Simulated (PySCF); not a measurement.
**B2PLYP/STO-6G run of BH3Cl− (SMILES [BH3-]Cl)**

Aim: the vertical ionisation energy of BH3Cl− at B2PLYP/STO-6G, from 2 runs. Input form: a Python script.

Program for the calculation: PySCF 2.14.0.

9 further runs of the same task are left out: 1 that didn't finish, 8 set aside as unsound or not needed.

## (1) The molecule

BH3Cl− has 5 atoms, charge -1, and is taken as a singlet. SMILES: `[BH3-]Cl`. The shape is that of a GFN2-xTB optimisation.

Bond lengths: B1–Cl2 1.873 Å, B1–H3 1.208 Å, B1–H4 1.208 Å, B1–H5 1.208 Å. Angles: Cl2–B1–H3 106.7°, Cl2–B1–H4 106.7°, Cl2–B1–H5 106.7°, H3–B1–H4 112.0°, H3–B1–H5 112.2°, H4–B1–H5 112.1°.

## (2) A single-point energy at B2PLYP/STO-6G

Contents of run.py:

```python
from pyscf import gto, dft, mp

system = gto.M(
    atom='''
B      0.155695    -0.090461     0.256870
Cl    -1.598444     0.938155    -2.639891
H      2.311286    -0.481162    -0.383747
H     -0.869463    -1.986764     1.006714
H      0.000945     1.620232     1.760072
''',
    charge=-1,
    basis='sto-6g',
    spin=0,
    verbose=4,
    max_memory=1860,
    unit='bohr',
)

ks = dft.RKS(system)
ks.xc = '0.53*HF + 0.47*B88, 0.73*LYP'
ks.grids.level = 5
ks.conv_tol = 1e-10
ks.kernel()
if not ks.converged:
    ks = ks.newton().run(ks.mo_coeff, ks.mo_occ)

pt = mp.MP2(ks, frozen=6).run()
energy = ks.e_tot + 0.27 * pt.e_corr
print('PT2 part  %.8f' % (0.27 * pt.e_corr))
print(f'total energy: {energy:.8f} hartree')
```

Run with:

```sh
OMP_NUM_THREADS=1 python run.py
```

Log:

```text
PySCF version 2.14.0

[INPUT] num. atoms = 5
[INPUT] num. electrons = 26
[INPUT] charge = -1
[INPUT] spin (= nelec alpha-beta = 2S) = 0
[INPUT] symmetry False subgroup None
[INPUT] Mole.unit = bohr
[INPUT] Symbol           X                Y                Z      unit          X                Y                Z       unit  Magmom
[INPUT]  1 B      0.082390245854  -0.047869899677   0.135929750169 AA    0.155695000000  -0.090461000000   0.256870000000 Bohr   0.0
[INPUT]  2 Cl    -0.845860137732   0.496450246311  -1.396970156513 AA   -1.598444000000   0.938155000000  -2.639891000000 Bohr   0.0
[INPUT]  3 H      1.223079879118  -0.254619965161  -0.203070167159 AA    2.311286000000  -0.481162000000  -0.383747000000 Bohr   0.0
[INPUT]  4 H     -0.460100005338  -1.051350232276   0.532730106714 AA   -0.869463000000  -1.986764000000   1.006714000000 Bohr   0.0
[INPUT]  5 H      0.000500072464   0.857389850803   0.931389991978 AA    0.000945000000   1.620232000000   1.760072000000 Bohr   0.0

nuclear repulsion = 42.1597446371434
number of shells = 11
number of NR pGTOs = 102
number of NR cGTOs = 17
basis = sto-6g
ecp = {}

******** <class 'pyscf.dft.rks.RKS'> ********
method = RKS
initial guess = minao
damping factor = 0
level_shift factor = 0
DIIS = <class 'pyscf.scf.diis.CDIIS'>
diis_start_cycle = 1
diis_space = 8
diis_damp = 0
SCF conv_tol = 1e-10
SCF conv_tol_grad = None
SCF max_cycles = 50
direct_scf = True
direct_scf_tol = 1e-13
XC library pyscf.dft.libxc version 7.0.0
    S. Lehtola, C. Steigemann, M. J.T. Oliveira, and M. A.L. Marques.,  SoftwareX 7, 1–5 (2018)
XC functionals = 0.53*HF + 0.47*B88, 0.73*LYP
    A. D. Becke.,  Phys. Rev. A 38, 3098 (1988)
    C. Lee, W. Yang, and R. G. Parr.,  Phys. Rev. B 37, 785 (1988)
    B. Miehlich, A. Savin, H. Stoll, and H. Preuss.,  Chem. Phys. Lett. 157, 200 (1989)
radial grids:
    Treutler-Ahlrichs [JCP 102, 346 (1995); DOI:10.1063/1.469408] (M4) radial grids

becke partition: Becke, JCP 88, 2547 (1988); DOI:10.1063/1.454033
pruning grids: <function nwchem_prune>
grids dens level: 5
symmetrized grids: False
atomic radii adjust function: <function treutler_atomic_radii_adjust>
small_rho_cutoff = 0
Set gradient conv threshold to 1e-05
Initial guess from minao.
tot grids = 156832
init E= -484.582764443121
  HOMO = -0.319609850939849  LUMO = 0.213204297988816  gap/eV = 14.49861
cycle= 1 E= -484.942235926376  delta_E= -0.359  |g|= 0.133  |ddm|= 2.22
  HOMO = 0.0221070952089115  LUMO = 0.643210752021262  gap/eV = 16.90109
cycle= 2 E= -484.95222769833  delta_E= -0.00999  |g|= 0.0167  |ddm|= 0.327
  HOMO = 0.00317761189385531  LUMO = 0.639704508222761  gap/eV = 17.32078
cycle= 3 E= -484.952370186952  delta_E= -0.000142  |g|= 0.0028  |ddm|= 0.0368
  HOMO = 0.00380475151540519  LUMO = 0.63851128566848  gap/eV = 17.27124
cycle= 4 E= -484.952373917293  delta_E= -3.73e-06  |g|= 0.00093  |ddm|= 0.00666
  HOMO = 0.00393759618398791  LUMO = 0.639011055970965  gap/eV = 17.28123
cycle= 5 E= -484.952374224847  delta_E= -3.08e-07  |g|= 1.13e-05  |ddm|= 0.00142
  HOMO = 0.00394084995146808  LUMO = 0.639012428289371  gap/eV = 17.28118
cycle= 6 E= -484.952374224916  delta_E= -6.87e-11  |g|= 8.44e-07  |ddm|= 2.57e-05
  HOMO = 0.00394060571321229  LUMO = 0.639012278863273  gap/eV = 17.28118
Extra cycle  E= -484.952374224915  delta_E= 5.68e-13  |g|= 1.45e-07  |ddm|= 1.77e-06
converged SCF energy = -484.952374224915

******** <class 'pyscf.mp.mp2.RMP2'> ********
nocc = 7, nmo = 11
frozen orbitals 6
E(RMP2) = -485.009625051443  E_corr = -0.0572508265279574
E(SCS-RMP2) = -485.018641757948  E_corr = -0.0662675330328531
E_corr(same-spin) = -0.00280783707772594
E_corr(oppo-spin) = -0.0544429894502315
PT2 part  -0.01545772
total energy: -484.96783195 hartree
```

Run time: 2.6 s. Hardware: 1 thread of Arm Neoverse V1, shared host; peak memory 0.19 GiB.

## (3) Doublet neutral BH3Cl at the same level

Contents of calc.py:

```python
from pyscf import gto, dft, mp

system = gto.M(
    atom='''
B      0.082390    -0.047870     0.135930
Cl    -0.845860     0.496450    -1.396970
H      1.223080    -0.254620    -0.203070
H     -0.460100    -1.051350     0.532730
H      0.000500     0.857390     0.931390
''',
    max_memory=1860,
    charge=0,
    verbose=4,
    spin=1,
    basis='sto-6g',
)

calc0 = dft.UKS(system)
calc0.xc = '0.53*HF + 0.47*B88, 0.73*LYP'
calc0.conv_tol = 1e-10
calc0.grids.level = 5
calc0.kernel()
if not calc0.converged:
    calc0 = calc0.newton().run(calc0.mo_coeff, calc0.mo_occ)

pt = mp.MP2(calc0, frozen=6).run()
e_tot = calc0.e_tot + 0.27 * pt.e_corr
print('PT2 part  %.8f' % (0.27 * pt.e_corr))
print('E(%s) = %.9f' % ('B2PLYP', e_tot))
```

Run with:

```sh
OMP_NUM_THREADS=1 python calc.py
```

Log:

```text
PySCF version 2.14.0

[INPUT] num. atoms = 5
[INPUT] num. electrons = 25
[INPUT] charge = 0
[INPUT] spin (= nelec alpha-beta = 2S) = 1
[INPUT] symmetry False subgroup None
[INPUT] Mole.unit = angstrom
[INPUT] Symbol           X                Y                Z      unit          X                Y                Z       unit  Magmom
[INPUT]  1 B      0.082390000000  -0.047870000000   0.135930000000 AA    0.155694535403  -0.090461189583   0.256870472112 Bohr   0.0
[INPUT]  2 Cl    -0.845860000000   0.496450000000  -1.396970000000 AA   -1.598443739725   0.938154534540  -2.639890704234 Bohr   0.0
[INPUT]  3 H      1.223080000000  -0.254620000000  -0.203070000000 AA    2.311286228433  -0.481162065837  -0.383746684115 Bohr   0.0
[INPUT]  4 H     -0.460100000000  -1.051350000000   0.532730000000 AA   -0.869462989912  -1.986763561061   1.006713798340 Bohr   0.0
[INPUT]  5 H      0.000500000000   0.857390000000   0.931390000000 AA    0.000944863062   1.620232281941   1.760072015159 Bohr   0.0

nuclear repulsion = 42.1597479533802
number of shells = 11
number of NR pGTOs = 102
number of NR cGTOs = 17
basis = sto-6g
ecp = {}

******** <class 'pyscf.dft.uks.UKS'> ********
method = UKS
initial guess = minao
damping factor = 0
level_shift factor = 0
DIIS = <class 'pyscf.scf.diis.CDIIS'>
diis_start_cycle = 1
diis_space = 8
diis_damp = 0
SCF conv_tol = 1e-10
SCF conv_tol_grad = None
SCF max_cycles = 50
direct_scf = True
direct_scf_tol = 1e-13
number electrons alpha = 13  beta = 12
XC library pyscf.dft.libxc version 7.0.0
    S. Lehtola, C. Steigemann, M. J.T. Oliveira, and M. A.L. Marques.,  SoftwareX 7, 1–5 (2018)
XC functionals = 0.53*HF + 0.47*B88, 0.73*LYP
[... 17 lines left out ...]
[... the frontier-level lines of each cycle are left out ...]
[... 97 lines left out ...]
cycle= 25 E= -484.879335389251  delta_E= -1.55e-06  |g|= 1.34e-05  |ddm|= 0.0546
cycle= 26 E= -484.879335747264  delta_E= -3.58e-07  |g|= 0.000177  |ddm|= 0.0518
cycle= 27 E= -484.879335788858  delta_E= -4.16e-08  |g|= 3.09e-05  |ddm|= 0.00309
cycle= 28 E= -484.879335789233  delta_E= -3.74e-10  |g|= 4.85e-05  |ddm|= 0.00597
cycle= 29 E= -484.879335792064  delta_E= -2.83e-09  |g|= 2.37e-05  |ddm|= 0.000354
cycle= 30 E= -484.879335792997  delta_E= -9.33e-10  |g|= 6.81e-06  |ddm|= 0.00121
cycle= 31 E= -484.879335793056  delta_E= -5.85e-11  |g|= 2.5e-06  |ddm|= 8.21e-05
Extra cycle  E= -484.879335793062  delta_E= -6.03e-12  |g|= 1.41e-06  |ddm|= 8.21e-06
converged SCF energy = -484.879335793062  <S^2> = 0.75318082  2S+1 = 2.0031783

******** <class 'pyscf.mp.ump2.UMP2'> ********
nocc = (np.int64(7), np.int64(6)), nmo = (11, 11)
frozen orbitals 6
E(UMP2) = -484.948435781487  E_corr = -0.0690999884254985
E(SCS-UMP2) = -484.95393770894  E_corr = -0.0746019158783742
E_corr(same-spin) = -0.00959777334487391
E_corr(oppo-spin) = -0.0595022150806246
PT2 part  -0.01865700
E(B2PLYP) = -484.897992790
```

Run time: 11 s. Hardware: 1 thread of Arm Neoverse V1, shared host; peak memory 0.2 GiB.

## (4) Results

Level: B2PLYP/STO-6G, 6 core orbitals frozen.

```
                                                                       quantity          value
                                                   singlet BH3Cl−: total energy  -484.96783 Eh
                              singlet BH3Cl−: HOMO energy (SCF part's orbitals)        0.11 eV
                              singlet BH3Cl−: LUMO energy (SCF part's orbitals)       17.39 eV
          singlet BH3Cl−: HOMO–LUMO gap (to an unbound level, set by the basis)       17.28 eV
                                            doublet neutral BH3Cl: total energy  -484.89799 Eh
                                doublet neutral BH3Cl: dipole moment (SCF part)         0.94 D
doublet neutral BH3Cl: HOMO energy (SCF part's orbitals) (highest over α and β)       -8.60 eV
 doublet neutral BH3Cl: LUMO energy (SCF part's orbitals) (lowest over α and β)       -4.03 eV
                                                    doublet neutral BH3Cl: ⟨S²⟩          0.753
                            vertical detachment energy (to the doublet neutral)       1.900 eV
```

What this shows: The vertical ionisation energy comes to 1.90 eV (183 kJ/mol). −ε(HOMO) before ionisation, -0.11 eV, is 2.01 eV below this ionisation energy. In a minimal basis such a difference can be off by several eV, whatever the method. Mulliken charges (singlet BH3Cl−) run from -0.50 on Cl2 to -0.01 on B1; they depend strongly on the basis. The HOMO (singlet BH3Cl−) lies at positive energy, 0.11 eV; only total energies tell whether the electron is bound.
